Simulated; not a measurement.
**VCl3 (triplet): single points with varied inputs**

How do the results and run time of VCl3 (triplet) respond when the settings are drawn wide?

Computed with an electronic-structure code, Gaussian basis. Level: the settings change from run to run.

## (1) The molecule

The geometry comes from an earlier relaxation with r2SCAN-D4/def2-SVP; it is a stationary point.

4 atoms, charge 0, spin multiplicity 3.

Atoms are counted from 1 here; the program's logs count them from 0.

Bond lengths: V1–Cl2 2.152 Å, V1–Cl3 2.161 Å, V1–Cl4 2.161 Å. Angles: Cl2–V1–Cl3 123.3°, Cl2–V1–Cl4 123.3°, Cl3–V1–Cl4 113.4°.

Coordinates:

```
V     0.05511   -0.00057   -0.00002
Cl    2.20713   -0.02907    0.01268
Cl   -1.10794    1.82092   -0.01608
Cl   -1.15430   -1.79127    0.00342
```

## (2) HF/cc-pVTZ-DK

Options: a point charge of 1.00 e beside it.

File in.yaml:

```yaml
crystal:
  periodic: [false, false, false]
  atoms:
    - {symbol: V, position_ang: [0.055107, -0.000574, -0.000017]}
    - {symbol: Cl, position_ang: [2.207134, -0.029067, 0.012683]}
    - {symbol: Cl, position_ang: [-1.107940, 1.820916, -0.016081]}
    - {symbol: Cl, position_ang: [-1.154301, -1.791275, 0.003415]}
basis:
  gaussian: {orbitals: cc-pVTZ-DK, point_charges: [{charge: 1.00, position_ang: [6.303, -0.137, 0.153]}]}
magnetization: {spin_polarized: true, initial_magnetization: 2}
hamiltonian: {xc: {name: HF}}
scf: {omitted_lower_state_checks: [starts]}
output: {forces: true}
```

On the command line:

```sh
$ dft run in.yaml --threads 2 --pin off --events-out ev --progress --plain --max-ram 4352MiB
```

Log:

```text
Functional definition: HF
  name "HF"
  cite "Fock, Z. Phys. 61, 126 (1930) doi:10.1007/BF01340294"
  parent pbe
  exchange = exact_x
  correlation = 0
these checks for a lower state are left out or cut short: starts
1118 factors; integrals over basis functions are off by at most 1.3e-3 eV
mean field evaluation 1: about -63426.6878 eV, gradient 3.3e1 eV
mean field evaluation 2: about -63426.7565 eV, gradient 3.3e1 eV
mean field evaluation 4: about -63432.8490 eV, gradient 6.0e0 eV
mean field evaluation 8: about -63433.5351 eV, gradient 9.1e-1 eV
mean field evaluation 16: about -63433.6687 eV, gradient 2.1e-4 eV
mean field evaluation 32: about -63433.6687 eV, gradient 5.1e-4 eV
mean field -63433.77515945 eV, -2331.1482401526 hartree, gradient 2.0e-6 eV, S^2 2.018199; 0 other end points of the search recorded, 0 dependent functions left out
the calculation of the forces begins
reference -63433.77515945 eV, -2331.1482401526 hartree; 38, 36 occupied and 132, 134 virtual orbitals, 1118 factors
Total energy: -63433.77515945 eV, -2331.1482401526 hartree
Relativity: scalar
Atom 0 at     0.055107    -0.000574    -0.000017 Å, force    -1.518354     0.028547    -0.015596 eV/Å
Atom 1 at     2.207134    -0.029067     0.012683 Å, force     2.123357    -0.030323     0.019525 eV/Å
Atom 2 at    -1.107940     1.820916    -0.016081 Å, force    -0.231163     0.786586    -0.003873 eV/Å
Atom 3 at    -1.154301    -1.791275     0.003415 Å, force    -0.255857    -0.787980     0.004616 eV/Å
Dipole moment:    -0.242365     0.005298    -0.006272 e Å
Checks for a lower state left out: starts
```

It took 10 s on 2 threads of AMD EPYC 9R45, shared host; peak memory 0.63 GiB.

Largest force 2.124 eV/Å, dipole 1.16 D, ⟨S²⟩ 2.018.

## (3) B3LYP/cc-pVTZ-DK

Options: atoms shaken by 0.03 Å, density fitting with def2-universal-jkfit, relativity set to scalar.

File in.yaml:

```yaml
crystal:
  periodic: [false, false, false]
  atoms:
    - {symbol: V, position_ang: [0.096961, 0.019804, 0.012180]}
    - {symbol: Cl, position_ang: [2.217242, -0.026901, 0.063004]}
    - {symbol: Cl, position_ang: [-1.130749, 1.801346, -0.014263]}
    - {symbol: Cl, position_ang: [-1.133437, -1.772824, -0.031028]}
basis:
  gaussian: {orbitals: cc-pVTZ-DK, fitting: {mean_field: def2-universal-jkfit}}
magnetization: {spin_polarized: true, initial_magnetization: 2}
hamiltonian: {xc: {name: B3LYP}, pseudopotentials: {relativity: scalar}}
scf: {omitted_lower_state_checks: [starts]}
output: {forces: true}
```

Launched as before.

Log, shortened:

```text
Functional definition: B3LYP
  name "B3LYP"
  cite "Stephens, Devlin, Chabalowski & Frisch, J. Phys. Chem. 98, 11623 (1994) doi:10.1021/j100096a001"
  cite "Becke, Phys. Rev. A 38, 3098 (1988) doi:10.1103/PhysRevA.38.3098"
  cite "Lee, Yang & Parr, Phys. Rev. B 37, 785 (1988) doi:10.1103/PhysRevB.37.785"
  cite "Vosko, Wilk & Nusair, Can. J. Phys. 58, 1200 (1980) doi:10.1139/p80-159"
[...]
648 factors; integrals over basis functions are off by at most 3.0e-1 eV
[...]
mean field -63523.81620483 eV, -2334.4571875383 hartree, gradient 2.7e-7 eV, S^2 2.018486; 0 other end points of the search recorded, 0 dependent functions left out
[...]
reference -63523.81647448 eV, -2334.4571974479 hartree; 38, 36 occupied and 132, 134 virtual orbitals, 648 factors
Total energy: -63523.81647448 eV, -2334.4571974479 hartree
Relativity: scalar
Atom 0 at     0.096961     0.019804     0.012180 Å, force    -0.747212    -0.143092    -0.022266 eV/Å
Atom 1 at     2.217242    -0.026901     0.063004 Å, force     0.721461     0.008480     0.018692 eV/Å
Atom 2 at    -1.130749     1.801346    -0.014263 Å, force    -0.018818     0.195681     0.001448 eV/Å
Atom 3 at    -1.133437    -1.772824    -0.031028 Å, force     0.044570    -0.061070     0.002126 eV/Å
Dipole moment:     0.182243     0.025468     0.007088 e Å
Checks for a lower state left out: starts
```

Run time: 11 s. Hardware: 2 threads of AMD EPYC 9R45, shared host; peak memory 0.56 GiB.

Largest force 0.761 eV/Å, dipole 0.88 D, ⟨S²⟩ 2.018.

## (4) r2SCAN0/def2-SVPD

This run has multiplicity 5, finite nuclei.

File in.yaml:

```yaml
crystal:
  periodic: [false, false, false]
  atoms:
    - {symbol: V, position_ang: [0.055107, -0.000574, -0.000017]}
    - {symbol: Cl, position_ang: [2.207134, -0.029067, 0.012683]}
    - {symbol: Cl, position_ang: [-1.107940, 1.820916, -0.016081]}
    - {symbol: Cl, position_ang: [-1.154301, -1.791275, 0.003415]}
basis:
  gaussian: {orbitals: def2-SVPD, nuclear_model: gaussian}
magnetization: {spin_polarized: true, initial_magnetization: 4}
hamiltonian: {xc: {name: r2SCAN0}}
output: {forces: true}
```

Launched as before.

Log, shortened:

```text
Functional definition: r2SCAN0
  name "r2SCAN0"
  cite "Bursch, Neugebauer, Ehlert & Grimme, J. Chem. Phys. 156, 134105 (2022) doi:10.1063/5.0086040"
  cite "Furness, Kaplan, Ning, Perdew & Sun, J. Phys. Chem. Lett. 11, 8208 (2020) doi:10.1021/acs.jpclett.0c02405"
  cite "Furness, Kaplan, Ning, Perdew & Sun, J. Phys. Chem. Lett. 11, 9248 (2020) doi:10.1021/acs.jpclett.0c03077"
  parent r2scan
[...]
1102 factors; integrals over basis functions are off by at most 3.7e-4 eV
[...]
mean field -63238.12635020 eV, -2323.9582790282 hartree, gradient 2.4e-7 eV, S^2 6.012833; 6 other end points of the search recorded, 0 dependent functions left out
[...]
reference -63238.12637890 eV, -2323.9582800830 hartree; 39, 35 occupied and 76, 80 virtual orbitals, 1102 factors
Total energy: -63238.12637890 eV, -2323.9582800830 hartree
Atom 0 at     0.055107    -0.000574    -0.000017 Å, force     0.594296    -0.006146    -0.800676 eV/Å
Atom 1 at     2.207134    -0.029067     0.012683 Å, force     2.183989    -0.027776     0.298072 eV/Å
Atom 2 at    -1.107940     1.820916    -0.016081 Å, force    -1.364155     1.856274     0.241427 eV/Å
Atom 3 at    -1.154301    -1.791275     0.003415 Å, force    -1.414129    -1.822352     0.261177 eV/Å
Dipole moment:    -0.078051     0.000960    -0.046315 e Å
```

It took 35 s on 2 threads of AMD EPYC 9R45, shared host; peak memory 0.55 GiB.

Largest force 2.321 eV/Å, dipole 0.44 D, ⟨S²⟩ 6.013.

## (5) BHLYP/aug-cc-pVDZ

Set apart from the defaults: density fitting with def2-universal-jkfit, a point charge of 0.50 e beside it.

File in.yaml:

```yaml
crystal:
  periodic: [false, false, false]
  atoms:
    - {symbol: V, position_ang: [0.055107, -0.000574, -0.000017]}
    - {symbol: Cl, position_ang: [2.207134, -0.029067, 0.012683]}
    - {symbol: Cl, position_ang: [-1.107940, 1.820916, -0.016081]}
    - {symbol: Cl, position_ang: [-1.154301, -1.791275, 0.003415]}
basis:
  gaussian: {orbitals: aug-cc-pVDZ, fitting: {mean_field: def2-universal-jkfit}, point_charges: [{charge: 0.50, position_ang: [6.467, -0.296, 0.754]}]}
magnetization: {spin_polarized: true, initial_magnetization: 2}
hamiltonian: {xc: {name: BHLYP}}
scf: {omitted_lower_state_checks: [starts]}
```

Same command.

Log, shortened:

```text
Functional definition: BHLYP
  name "BHLYP"
  cite "Becke, J. Chem. Phys. 98, 1372 (1993) doi:10.1063/1.464304"
  cite "Becke, Phys. Rev. A 38, 3098 (1988) doi:10.1103/PhysRevA.38.3098"
  cite "Lee, Yang & Parr, Phys. Rev. B 37, 785 (1988) doi:10.1103/PhysRevB.37.785"
[...]
648 factors; integrals over basis functions are off by at most 1.8e-1 eV
[...]
mean field -63260.38380637 eV, -2324.7762254558 hartree, gradient 8.4e-6 eV, S^2 2.017732; 0 other end points of the search recorded, 0 dependent functions left out
reference -63260.38401893 eV, -2324.7762332675 hartree; 38, 36 occupied and 102, 104 virtual orbitals, 648 factors
Total energy: -63260.38401893 eV, -2324.7762332675 hartree
Checks for a lower state left out: starts
```

It took 30 s on 2 threads of AMD EPYC 9R45, shared host.

⟨S²⟩ 2.018.

## (6) B3LYP5/def2-mTZVPP

This run has charge +1, multiplicity 2.

File in.yaml:

```yaml
crystal:
  periodic: [false, false, false]
  atoms:
    - {symbol: V, position_ang: [0.055107, -0.000574, -0.000017]}
    - {symbol: Cl, position_ang: [2.207134, -0.029067, 0.012683]}
    - {symbol: Cl, position_ang: [-1.107940, 1.820916, -0.016081]}
    - {symbol: Cl, position_ang: [-1.154301, -1.791275, 0.003415]}
basis:
  gaussian: {orbitals: def2-mTZVPP}
total_charge: 1
magnetization: {spin_polarized: true, initial_magnetization: 1}
hamiltonian: {xc: {name: B3LYP5}}
output: {forces: true}
```

Same command.

Log, shortened:

```text
Functional definition: B3LYP5
  name "B3LYP5"
  cite "Stephens, Devlin, Chabalowski & Frisch, J. Phys. Chem. 98, 11623 (1994) doi:10.1021/j100096a001"
  cite "Becke, Phys. Rev. A 38, 3098 (1988) doi:10.1103/PhysRevA.38.3098"
  cite "Lee, Yang & Parr, Phys. Rev. B 37, 785 (1988) doi:10.1103/PhysRevB.37.785"
  cite "Vosko, Wilk & Nusair, Can. J. Phys. 58, 1200 (1980) doi:10.1139/p80-159"
[...]
1074 factors; integrals over basis functions are off by at most 1.6e-4 eV
[...]
mean field -63245.43495513 eV, -2324.2268653057 hartree, gradient 3.7e-6 eV, S^2 0.795780; 6 other end points of the search recorded, 0 dependent functions left out
[...]
reference -63245.43523375 eV, -2324.2268755445 hartree; 37, 36 occupied and 77, 78 virtual orbitals, 1074 factors
Total energy: -63245.43523375 eV, -2324.2268755445 hartree
Atom 0 at     0.055107    -0.000574    -0.000017 Å, force    -0.531742     0.009441    -0.002176 eV/Å
Atom 1 at     2.207134    -0.029067     0.012683 Å, force    -1.203667     0.016352    -0.007096 eV/Å
Atom 2 at    -1.107940     1.820916    -0.016081 Å, force     0.855146    -1.094360     0.010480 eV/Å
Atom 3 at    -1.154301    -1.791275     0.003415 Å, force     0.880263     1.068566    -0.001208 eV/Å
Dipole moment:     0.032268    -0.000616    -0.000126 e Å
```

Run time: 4.5 s. Hardware: 2 threads of AMD EPYC 9R45, shared host.

Largest force 1.389 eV/Å, ⟨S²⟩ 0.796.

## (7) B97M-V/cc-pVDZ

This run has finite nuclei, the search for lower states set to off.

in.yaml: that of step 6 with these lines changed.

```diff
@@ -8,6 +8,5 @@
 basis:
-  gaussian: {orbitals: def2-mTZVPP}
-total_charge: 1
-magnetization: {spin_polarized: true, initial_magnetization: 1}
-hamiltonian: {xc: {name: B3LYP5}}
-output: {forces: true}
+  gaussian: {orbitals: cc-pVDZ, nuclear_model: gaussian}
+magnetization: {spin_polarized: true, initial_magnetization: 2}
+hamiltonian: {xc: {name: B97M-V}}
+scf: {lower_state_search: off}
```

The command is unchanged.

Log, shortened:

```text
Functional definition: B97M-V
  name "B97M-V"
  cite "Mardirossian & Head-Gordon, J. Chem. Phys. 142, 074111 (2015) doi:10.1063/1.4907719"
  cite "Becke, J. Chem. Phys. 107, 8554 (1997) doi:10.1063/1.475007"
  cite "Vydrov & Van Voorhis, J. Chem. Phys. 133, 244103 (2010) doi:10.1063/1.3521275"
  # Of w^i u^j: cxij and so on, Table III.
[...]
  gx(w, u) = cx00 + cx01*u + cx02*u^2 + (cx10 + cx11*u)*w
  gss(w, u) = css00 + css02*u^2 + css10*w + (css32*w^3 + css42*w^4)*u^2
  gos(w, u) = cos00 + cos01*u + cos03*u^3 + cos10*w + cos32*w^3*u^2
[...]
      + integral(e_c_pw_mod_opposite_spin*gos(b97_w_opposite, b97_u_opposite)) + vv10(b, c)
[...]
1272 factors; their error is unknown
[...]
mean field -63245.27535241 eV, -2324.2210000138 hartree, gradient 2.7e-6 eV, S^2 2.040596; 0 other end points of the search recorded, 0 dependent functions left out
reference -63245.27545210 eV, -2324.2210036772 hartree; 38, 36 occupied and 59, 61 virtual orbitals, 1272 factors
Total energy: -63245.27545210 eV, -2324.2210036772 hartree
Checks for a lower state left out: stability, starts, cluster_reference, orbital_swaps, neighbouring_geometries, increment
```

Run time: 7 s. Hardware: 2 threads of AMD EPYC 9R45, shared host.

⟨S²⟩ 2.041.

## (8) The runs in one table

```
             level  charge  multiplicity               geometry  functions  energy (eV)   time
     HF/cc-pVTZ-DK       0             3  relaxed, point charge        170   -63433.775   10 s
  B3LYP/cc-pVTZ-DK       0             3                 shaken        170   -63523.816   11 s
 r2SCAN0/def2-SVPD       0             5                relaxed        115   -63238.126   35 s
 BHLYP/aug-cc-pVDZ       0             3  relaxed, point charge        140   -63260.384   30 s
B3LYP5/def2-mTZVPP       1             2                relaxed        114   -63245.435  4.5 s
    B97M-V/cc-pVDZ       0             3                relaxed         97   -63245.275    7 s
```

## (9) Summary of results

| quantity | value |
| --- | --- |
| runs | 6 |
| quickest | B3LYP5/def2-mTZVPP, 4.5 s |
| slowest | r2SCAN0/def2-SVPD, 35 s |

What this shows: The runs differ in state or geometry as well as level, so their energies can't be set against each other. Run time spans a factor of 8, from B3LYP5/def2-mTZVPP to r2SCAN0/def2-SVPD. The jobs differ in tasks and options as well as level.
